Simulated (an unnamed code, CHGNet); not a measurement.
**1T (CdI2-type) HfSe2, lattice parameter c**

Reference value: 6.153 Å (measured, temperature not stated, zero-point anharmonic expansion removed (computed with revB86b-DF2); no thermal correction; as tabulated in Björkman (2014), arXiv:1406.2436).

Put these levels in order of the lattice parameter c that they give for 1T (CdI2-type) HfSe2, smallest first: CHGNet-r²SCAN, LDA (unnamed code), PBE (unnamed code), r²SCAN+SOC (unnamed code).

LDA (5.994 Å), r²SCAN+SOC (6.461 Å), CHGNet-r²SCAN (6.488 Å), PBE (7.023 Å)

Differences against the reference: CHGNet-r²SCAN +5.44 %, LDA -2.58 %, PBE +14.1 %, r²SCAN+SOC +5.01 %.

The reference isn't brought to a static lattice, while the calculations are for one, so the differences are not the levels' errors alone.  Density-functional levels without +SOC have no spin–orbit coupling. LDA: LDA has no dispersion term either, though it tends to give short spacings of layers, chains or molecules. PBE, r²SCAN+SOC: for a layered or molecular solid the relaxed cell lies over 5 % above the published volume, where the minimum can be shallow. PBE, r²SCAN+SOC: the cell comes from a level without a dispersion term, which matters for the spacing of layers, chains or molecules. Cutoffs differ between the levels. The unnamed code's density-functional and Hartree–Fock values are scalar-relativistic unless marked +SOC, with PAW data made under PBE.

Machine-learned potentials (CHGNet-r²SCAN) are trained on DFT data: a solid inside that data is no test of them.

Differences are worked out from the printed values.
